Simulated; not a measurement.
Q: Na (bcc (W type), Im-3m) is relaxed with the unnamed program at the PBEsol level (PAW). What lattice parameters of the conventional cell result?

A: a = 4.171 Å.

Measured, for comparison: a (Å) 4.214 [static lattice; 0 K; as given in Daniel Mejia-Rodriguez, S. B. Trickey, Physical review. B. (2018), arXiv:1807.09216] against 4.171. The calculation is for a static lattice.

Symmetry was held in the PBEsol relaxation; phonons on a q-mesh show no instability.

Potentials: the earlier of the program's two PAW sets. The files were generated under PBE; for other functionals the program regenerates the frozen cores, and for LDA and PBEsol the local potential too.
